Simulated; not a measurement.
# PH2+ (triplet): correlated methods under varied settings at distance P1–H2 = 2.659 Å, part 2 of 2

Gaussian basis; the settings change from run to run.

## (7) MP2 on ROHF/cc-pVDZ

File in.yaml:

```yaml
crystal:
  periodic: [false, false, false]
  atoms:
    - {symbol: P, position_ang: [0.000000, -0.060165, 0.033249]}
    - {symbol: H, position_ang: [0.000000, 1.224745, -2.294688]}
    - {symbol: H, position_ang: [0.000000, 0.624100, 1.272967]}
basis:
  gaussian: {orbitals: cc-pVDZ}
total_charge: 1
magnetization: {spin_polarized: false, initial_magnetization: 2}
correlation: {method: mp2, electrons: all}
```

Launch:

```sh
> dft run in.yaml --threads 1 --pin off --events-out ev --progress --plain --max-ram 2393MiB
```

The program printed:

```text
Functional definition: HF
  name "HF"
  cite "Fock, Z. Phys. 61, 126 (1930) doi:10.1007/BF01340294"
  parent pbe
  exchange = exact_x
  correlation = 0
282 factors; integrals over basis functions are off by at most 6.6e-4 eV
mean field evaluation 1: about -9288.3701 eV, gradient 9.0e0 eV
mean field evaluation 2: about -9288.3712 eV, gradient 9.0e0 eV
mean field evaluation 4: about -9290.3020 eV, gradient 3.5e0 eV
mean field evaluation 8: about -9290.7484 eV, gradient 3.7e-1 eV
mean field evaluation 16: about -9290.4037 eV, gradient 1.7e-1 eV
mean field evaluation 32: about -9290.5682 eV, gradient 1.3e0 eV
mean field -9290.75346964 eV, -341.4288925103 hartree, gradient 1.5e-6 eV, S^2 2.000000; 7 other end points of the search recorded, 0 dependent functions left out
mean field evaluation 64: about -9290.9496 eV, gradient 1.7e-4 eV
mean field evaluation 96: about -9290.5349 eV, gradient 1.1e-2 eV
reference -9290.75346964 eV, -341.4288925103 hartree; 9, 7 occupied and 19, 21 virtual orbitals, 282 factors
second order -2.22315480 eV of doubles, -0.07932441 eV of singles
Total energy: -9293.05594885 eV, -341.5135070607 hartree
```

It took 0.3 s on 1 thread of Arm Neoverse V2, shared host.

## (8) MRCISD+Q(2,7)/6-31++G**

Edit in.yaml of step 7 so:

```diff
@@ -7,5 +7,5 @@
 basis:
-  gaussian: {orbitals: cc-pVDZ}
+  gaussian: {orbitals: "6-31++G**"}
 total_charge: 1
 magnetization: {spin_polarized: false, initial_magnetization: 2}
-correlation: {method: mp2, electrons: all}
+correlation: {method: fic_mrcisd_q, electrons: valence, active_space: {window: {electrons: 2, orbitals: 7}}}
```

The command is unchanged.

The program printed:

```text
Functional definition: HF
  name "HF"
  cite "Fock, Z. Phys. 61, 126 (1930) doi:10.1007/BF01340294"
  parent pbe
  exchange = exact_x
  correlation = 0
308 factors; integrals over basis functions are off by at most 7.8e-4 eV
mean field evaluation 1: about -9287.7715 eV, gradient 9.7e0 eV
mean field evaluation 2: about -9287.7741 eV, gradient 9.7e0 eV
mean field evaluation 4: about -9289.7802 eV, gradient 3.4e0 eV
mean field evaluation 8: about -9290.2200 eV, gradient 3.9e-1 eV
mean field evaluation 16: about -9289.8813 eV, gradient 2.3e-1 eV
mean field evaluation 32: about -9290.2259 eV, gradient 3.2e-2 eV
mean field -9290.22591373 eV, -341.4095051882 hartree, gradient 9.7e-7 eV, S^2 2.000000; 7 other end points of the search recorded, 0 dependent functions left out
reference -9290.22591373 eV, -341.4095051882 hartree; 9, 7 occupied and 26, 28 virtual orbitals, 308 factors
state -9290.24194020 eV, -341.4100941501 hartree
contracted CI cycle   1: correlation 0.00000000 eV, 0.0000000000 hartree, residual 1.18e1 eV
contracted CI cycle   2: correlation -2.44562067 eV, -0.0898749019 hartree, residual 2.39e0 eV
contracted CI cycle   3: correlation -2.58243999 eV, -0.0949029191 hartree, residual 8.94e-1 eV
contracted CI cycle   4: correlation -2.60462611 eV, -0.0957182441 hartree, residual 4.17e-1 eV
contracted CI cycle   5: correlation -2.60915044 eV, -0.0958845102 hartree, residual 2.03e-1 eV
contracted CI cycle   6: correlation -2.61041477 eV, -0.0959309733 hartree, residual 1.20e-1 eV
contracted CI cycle   7: correlation -2.61080114 eV, -0.0959451723 hartree, residual 5.56e-2 eV
contracted CI cycle   8: correlation -2.61087578 eV, -0.0959479150 hartree, residual 2.19e-2 eV
contracted CI cycle   9: correlation -2.61088651 eV, -0.0959483095 hartree, residual 9.41e-3 eV
contracted CI cycle  10: correlation -2.61088884 eV, -0.0959483952 hartree, residual 4.93e-3 eV
contracted CI cycle  11: correlation -2.61088952 eV, -0.0959484202 hartree, residual 2.80e-3 eV
contracted CI cycle  12: correlation -2.61088968 eV, -0.0959484261 hartree, residual 1.01e-3 eV
contracted CI cycle  13: correlation -2.61088970 eV, -0.0959484267 hartree, residual 2.57e-4 eV
state -9290.24194020 eV, -341.4100941501 hartree; corrected -9293.04111469 eV, -341.5129619152 hartree
WARN: 3 active orbitals are nearly empty or full. The corrections depend on them more than the energy does, and are more stable in an active space without them
Total energy: -9293.04111469 eV, -341.5129619152 hartree
```

Run time: 3.1 s. Hardware: 1 thread of Arm Neoverse V2, shared host.

From the report: 24 determinants; active occupations 1.00, 1.00, 0.00, 0.00, 0.00, 0.00, 0.00. The report marks this result as in doubt.

## (9) CCSD on UHF/cc-pVDZ

File in.yaml:

```yaml
crystal:
  periodic: [false, false, false]
  atoms:
    - {symbol: P, position_ang: [0.000000, -0.060165, 0.033249]}
    - {symbol: H, position_ang: [0.000000, 1.224745, -2.294688]}
    - {symbol: H, position_ang: [0.000000, 0.624100, 1.272967]}
basis:
  gaussian: {orbitals: cc-pVDZ, point_charges: [{charge: 0.50, position_ang: [3.250, -0.746, 0.415]}]}
total_charge: 1
magnetization: {spin_polarized: true, initial_magnetization: 2}
correlation: {method: ccsd, electrons: outside_noble_gas}
accuracy: high
```

Same command.

The program printed:

```text
Functional definition: HF
  name "HF"
  cite "Fock, Z. Phys. 61, 126 (1930) doi:10.1007/BF01340294"
  parent pbe
  exchange = exact_x
  correlation = 0
520 factors; integrals over basis functions are off by at most 4.0e-9 eV
mean field evaluation 1: about -9286.4584 eV, gradient 8.6e0 eV
mean field evaluation 2: about -9286.4682 eV, gradient 8.5e0 eV
mean field evaluation 4: about -9288.1141 eV, gradient 3.0e0 eV
mean field evaluation 8: about -9288.9460 eV, gradient 2.1e-1 eV
mean field evaluation 16: about -9288.9451 eV, gradient 2.4e-8 eV
mean field evaluation 32: about -9288.4424 eV, gradient 3.1e0 eV
mean field evaluation 64: about -9288.3175 eV, gradient 4.5e-2 eV
mean field evaluation 96: about -9288.3166 eV, gradient 6.8e-3 eV
mean field evaluation 128: about -9286.5102 eV, gradient 1.0e-1 eV
mean field evaluation 160: about -9286.1351 eV, gradient 2.3e-2 eV
mean field evaluation 192: about -9288.3486 eV, gradient 2.5e-1 eV
mean field evaluation 224: about -9286.4999 eV, gradient 9.9e-2 eV
mean field -9288.94507315 eV, -341.3624351651 hartree, gradient 3.4e-8 eV, S^2 2.137039; 13 other end points of the search recorded, 0 dependent functions left out
determinant -9288.94507315 eV, -341.3624351651 hartree, with singles and doubles -9291.60031252 eV, -341.4600134124 hartree
determinant -9288.32157338 eV, -341.3395219713 hartree, with singles and doubles -9290.97821589 eV, -341.4371517826 hartree
determinant -9288.07073702 eV, -341.3303039048 hartree, with singles and doubles -9290.53611419 eV, -341.4209048449 hartree
determinant -9287.48851570 eV, -341.3089076661 hartree, with singles and doubles -9291.19032234 eV, -341.4449465510 hartree
determinant -9286.52456540 eV, -341.2734831459 hartree, with singles and doubles -9288.97687265 eV, -341.3636037752 hartree
determinant -9286.51198127 eV, -341.2730206877 hartree, with singles and doubles -9288.98039692 eV, -341.3637332898 hartree
determinant -9286.13496358 eV, -341.2591655430 hartree, with singles and doubles -9288.72462992 eV, -341.3543340258 hartree
determinant -9288.94507315 eV, -341.3624351651 hartree, with singles and doubles -9291.60940903 eV, -341.4603477029 hartree
determinant -9287.48851570 eV, -341.3089076661 hartree, with singles and doubles -9291.48751101 eV, -341.4558680332 hartree
5 core orbitals not correlated: weight in the atoms' cores, before any rotation towards them, 1.000 or more for the frozen orbitals, at most 0.000 for the correlated occupied ones
reference -9288.94507315 eV, -341.3624351651 hartree; 4, 2 occupied and 19, 21 virtual orbitals, 520 factors
second order -1.90909902 eV of doubles, -0.00000000 eV of singles
cycle   1  -2.66433909 eV  change   -3.2e-6 eV  update   5.3e-6
cycle   2  -2.66434470 eV  change   -5.6e-6 eV  update   4.5e-6
cycle   3  -2.66434817 eV  change   -3.5e-6 eV  update   3.0e-6
cycle   4  -2.66435143 eV  change   -3.3e-6 eV  update   2.1e-6
cycle   5  -2.66435373 eV  change   -2.3e-6 eV  update   1.1e-6
cycle   6  -2.66435440 eV  change   -6.7e-7 eV  update   7.6e-7
cycle   7  -2.66435456 eV  change   -1.6e-7 eV  update   6.2e-7
cycle   8  -2.66435436 eV  change    2.0e-7 eV  update   4.5e-7
cycle   9  -2.66435428 eV  change    8.1e-8 eV  update   3.4e-7
cycle  10  -2.66435430 eV  change   -2.0e-8 eV  update   2.1e-7
cycle  11  -2.66435421 eV  change    8.6e-8 eV  update   1.7e-7
cycle  12  -2.66435410 eV  change    1.2e-7 eV  update   1.4e-7
cycle  13  -2.66435397 eV  change    1.3e-7 eV  update   1.0e-7
cycle  14  -2.66435398 eV  change   -8.2e-9 eV  update   7.5e-8
cycle  15  -2.66435395 eV  change    2.4e-8 eV  update   6.9e-8
cycle  16  -2.66435399 eV  change   -3.6e-8 eV  update   1.0e-7
cycle  17  -2.66435404 eV  change   -4.6e-8 eV  update   7.5e-8
cycle  18  -2.66435409 eV  change   -5.1e-8 eV  update   4.8e-8
cycle  19  -2.66435415 eV  change   -6.2e-8 eV  update   2.8e-8
cycle  20  -2.66435417 eV  change   -2.1e-8 eV  update   1.7e-8
cycle  21  -2.66435418 eV  change   -1.0e-8 eV  update   1.1e-8
cycle  22  -2.66435419 eV  change   -1.1e-8 eV  update   7.1e-9
cycle  23  -2.66435420 eV  change   -4.7e-9 eV  update   4.1e-9
cycle  24  -2.66435420 eV  change   -2.7e-9 eV  update   2.2e-9
cycle  25  -2.66435420 eV  change  -5.9e-10 eV  update  7.3e-10
cycle  26  -2.66435420 eV  change  -3.5e-10 eV  update  3.1e-10
Total energy: -9291.60942735 eV, -341.4603483759 hartree
```

Wall time 1.5 s (1 thread of Arm Neoverse V2, shared host).

From the report: ⟨S²⟩ of the determinant 2.137 (pure triplet: 2.00); correlation -2.6644 eV; T1 0.044; largest double amplitude 0.09.

## (10) HF/6-31G*

File in.yaml:

```yaml
crystal:
  periodic: [false, false, false]
  atoms:
    - {symbol: P, position_ang: [0.000000, -0.060165, 0.033249]}
    - {symbol: H, position_ang: [0.000000, 1.224745, -2.294688]}
    - {symbol: H, position_ang: [0.000000, 0.624100, 1.272967]}
basis:
  gaussian: {orbitals: "6-31G*"}
total_charge: 1
magnetization: {spin_polarized: false, initial_magnetization: 2}
hamiltonian: {xc: hf}
output: {orbitals: {seedname: orbitals}}
```

Launched as before.

The program printed:

```text
Functional definition: HF
  name "HF"
  cite "Fock, Z. Phys. 61, 126 (1930) doi:10.1007/BF01340294"
  parent pbe
  exchange = exact_x
  correlation = 0
229 factors; integrals over basis functions are off by at most 8.6e-4 eV
mean field evaluation 1: about -9287.7001 eV, gradient 9.1e0 eV
mean field evaluation 2: about -9287.7025 eV, gradient 9.1e0 eV
mean field evaluation 4: about -9289.7108 eV, gradient 3.5e0 eV
mean field evaluation 8: about -9290.1214 eV, gradient 5.3e-1 eV
mean field evaluation 16: about -9289.9539 eV, gradient 1.2e0 eV
mean field evaluation 32: about -9289.7891 eV, gradient 3.4e-1 eV
mean field -9290.13354036 eV, -341.4061105297 hartree, gradient 1.0e-5 eV, S^2 2.000000; 2 other end points of the search recorded, 0 dependent functions left out
reference -9290.13354036 eV, -341.4061105297 hartree; 9, 7 occupied and 14, 16 virtual orbitals, 229 factors
Total energy: -9290.13354036 eV, -341.4061105297 hartree
```

Wall time 0.12 s (1 thread of Arm Neoverse V2, shared host).

## (11) All runs side by side

Where basis and cores are those of an earlier FCI/cc-pVDZ run (-9293.6888 eV), and the state is the same kind, the miss against it is given. † marks a result that the program doubts.

| level | correlated | functions | energy (eV) | from FCI (meV) | time |
| --- | --- | --- | --- | --- | --- |
| CISD/STO-3G | outside noble gas | 11 | -9189.1358 |  | 0.09 s |
| CASCI(4,8)/6-31G* |  | 23 | -9290.5351 |  | 0.27 s |
| MP2 on ROHF/aug-cc-pVDZ (relativity set) | all | 45 | -9313.0716 |  | 0.72 s |
| MRCISD+Q(relaxed)(4,3)/def2-mTZVP † | outside noble gas | 28 | -9293.3779 |  | 0.48 s |
| NEVPT2(2,9)/cc-pVDZ † | outside noble gas | 28 | -9292.7604 | 928.4 | 3.8 s |
| MP2 on ROHF/cc-pVDZ | all | 28 | -9293.0559 |  | 0.3 s |
| MRCISD+Q(2,7)/6-31++G** † | valence | 35 | -9293.0411 |  | 3.1 s |
| CCSD on UHF/cc-pVDZ (beside a point charge) | outside noble gas | 28 | -9291.6094 |  | 1.5 s |
| HF/6-31G* |  | 23 | -9290.1335 |  | 0.12 s |

## (12) What came out

This closing draws on all 2 parts.

| quantity | value |
| --- | --- |
| runs | 9 |
| quickest | CISD/STO-3G, 0.09 s |
| slowest | NEVPT2(2,9)/cc-pVDZ †, 3.8 s |

In words: Total energies in different bases, with other cores or another treatment of relativity can't be set against each other. NEVPT2(2,9)/cc-pVDZ † took 42 times as long as CISD/STO-3G; the jobs differ in more than the method.
